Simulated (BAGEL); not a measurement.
# SF2 (sulfur difluoride) at HF/6-31G(d) (density fitting with cc-pvqz-jkfit, spherical functions)

What is the vertical ionisation energy of SF2 (sulfur difluoride) at HF/6-31G* (density fitting with cc-pvqz-jkfit, spherical functions)? 

The results are computed with BAGEL 1.2.2.

2 further runs of the same task are left out: 2 set aside as unsound or not needed.

**Experimental background.**

From NIST CCCBDB, for the gas: dipole moment 1.05 D.

The runs below are set against these values where they give the same quantity.

### 1 The structure to begin with

The species is SF2 (3 atoms), meant as a singlet with charge 0. As SMILES, `FSF`. The coordinates come from a PBE0-D4/def2-TZVP relaxation.

Bond lengths: F1–S2 1.590 Å, S2–F3 1.590 Å. Angles: F1–S2–F3 98.6°.

### 2 A single-point energy at HF/6-31G(d) (density fitting with cc-pvqz-jkfit, spherical functions)

job.json reads:

```json
{ "bagel": [

{
  "title": "molecule",
  "basis": "6-31gs.json",
  "df_basis": "cc-pvqz-jkfit",
  "angstrom": true,
  "geometry": [
    { "atom": "F", "xyz": [       0.440140,       1.116450,       0.365400 ] },
    { "atom": "S", "xyz": [      -0.601990,       0.126530,      -0.315250 ] },
    { "atom": "F", "xyz": [       0.161840,      -1.242970,      -0.050150 ] }
  ]
},

{ "title": "hf" },

{ "title": "print", "file": "orbitals.molden", "orbitals": true }

]}
```

The basis set 6-31G* is read from a file made from the Basis Set Exchange's data (not shown).

On the command line:

```sh
$ BAGEL_NUM_THREADS=1 BAGEL job.json > job.out
```

What it wrote:

```text
* using 1 threads per process

  ===============================================================
  ===============================================================

  *** Geometry ***

  { "atom" : "F", "xyz" : [      0.831744,      2.109785,      0.690506 ] },
  { "atom" : "S", "xyz" : [     -1.137596,      0.239107,     -0.595736 ] },
  { "atom" : "F", "xyz" : [      0.305833,     -2.348873,     -0.094770 ] },

  Number of auxiliary basis functions:      360

  Since a DF basis is specified, we compute 2- and 3-index integrals:
    o Being stored without compression. Storage requirement is 0.006 GB

  Number of basis functions:       46
  Number of electrons      :       34

    * METHOD: MOLECULE                             0.09

  *** RHF ***

  === Nuclear Repulsion ===
   113.6011410477

      * DIIS with orbital gradients will be used.

  === RHF iteration (6-31gs.json) ===
      0       -596.14467599          0.03043405           0.02
      1       -596.23917244          0.02075204           0.02
      2       -596.30729840          0.00130384           0.01
      3       -596.30800405          0.00037034           0.02
      4       -596.30806385          0.00011666           0.02
      5       -596.30807237          0.00001920           0.02
      6       -596.30807258          0.00000346           0.02
      7       -596.30807258          0.00000052           0.02
      8       -596.30807258          0.00000014           0.02
      9       -596.30807258          0.00000007           0.01
     10       -596.30807258          0.00000002           0.01
     11       -596.30807258          0.00000001           0.01
    * SCF iteration converged.

    * Permanent dipole moment:
           (    0.551469,    -0.115901,     0.288796) a.u.

    * METHOD: HF                                   0.23

    * METHOD: PRINT                                0.01

  ===============================================================
```

Wall time 0.46 s (1 thread of Arm Neoverse V1, shared host).

### 3 The doublet cation

input.json reads:

```json
{ "bagel": [

{
  "title": "molecule",
  "basis": "6-31gs.json",
  "df_basis": "cc-pvqz-jkfit",
  "angstrom": true,
  "geometry": [
    { "atom": "F", "xyz": [    0.440140,    1.116450,    0.365400 ] },
    { "atom": "S", "xyz": [   -0.601990,    0.126530,   -0.315250 ] },
    { "atom": "F", "xyz": [    0.161840,   -1.242970,   -0.050150 ] }
  ]
},
{ "title": "uhf", "charge": 1, "nopen": 1 },
{ "title": "print", "file": "orbitals.molden", "orbitals": true }

]}
```

The basis set 6-31G* is read from a file made from the Basis Set Exchange's data (not shown).

On the command line:

```sh
$ BAGEL_NUM_THREADS=1 BAGEL input.json > input.out
```

What it wrote:

```text
* using 1 threads per process

  ===============================================================
  ===============================================================

  *** Geometry ***

  { "atom" : "F", "xyz" : [      0.831744,      2.109785,      0.690506 ] },
  { "atom" : "S", "xyz" : [     -1.137596,      0.239107,     -0.595736 ] },
  { "atom" : "F", "xyz" : [      0.305833,     -2.348873,     -0.094770 ] },

  Number of auxiliary basis functions:      360

  Since a DF basis is specified, we compute 2- and 3-index integrals:
    o Being stored without compression. Storage requirement is 0.006 GB

  Number of basis functions:       46
  Number of electrons      :       34

    * METHOD: MOLECULE                             0.09

  *** Open-shell HF ***

  === Nuclear Repulsion ===
   113.6011410477

      * DIIS with orbital gradients will be used.

  === UHF iteration (6-31gs.json) ===
      0       -595.70790160          0.07193602           0.03
      1       -595.82951337          0.05568767           0.03
      2       -595.88992428          0.04020371           0.03
      3       -595.95440328          0.00206270           0.03
      4       -595.95527274          0.00087579           0.03
      5       -595.95550314          0.00030651           0.03
      6       -595.95554519          0.00006904           0.03
      7       -595.95554716          0.00002020           0.03
      8       -595.95554739          0.00000759           0.03
      9       -595.95554743          0.00000130           0.03
     10       -595.95554743          0.00000059           0.03
     11       -595.95554743          0.00000016           0.03
     12       -595.95554744          0.00000007           0.03
     13       -595.95554744          0.00000006           0.03
     14       -595.95554744          0.00000005           0.03
     15       -595.95554744          0.00000004           0.03
     16       -595.95554744          0.00000001           0.03
     17       -595.95554744          0.00000001           0.03
    * SCF iteration converged.

    * S^2 (UHF) is 0.7656

    * Permanent dipole moment:
           (    1.106259,    -0.232510,     0.579329) a.u.

    * METHOD: UHF                                  0.61

    * METHOD: PRINT                                0.01

  ===============================================================
```

Wall time 0.83 s (1 thread of Arm Neoverse V1, shared host).

### 4 Outcome

At HF/6-31G* (density fitting with cc-pvqz-jkfit, spherical functions):

| quantity | value |
| --- | --- |
| singlet SF2: total energy | -596.30807 Eh |
| singlet SF2: dipole moment | 1.61 D |
| singlet SF2: HOMO energy | -10.65 eV |
| singlet SF2: LUMO energy | 2.89 eV |
| singlet SF2: HOMO–LUMO gap | 13.54 eV |
| doublet cation: total energy | -595.95555 Eh |
| doublet cation: ⟨S²⟩ | 0.766 |
| vertical ionisation energy (to the doublet cation) | 9.593 eV |

**Reading.** The vertical ionisation energy comes to 9.59 eV (221 kcal/mol). The negative HOMO energy of the first species, 10.65 eV, lies 1.06 eV above that difference. At HF/6-31G*: Experiment gives 1.05 D for the dipole moment (NIST CCCBDB), so the computed value is 0.56 D (53 %) too high.
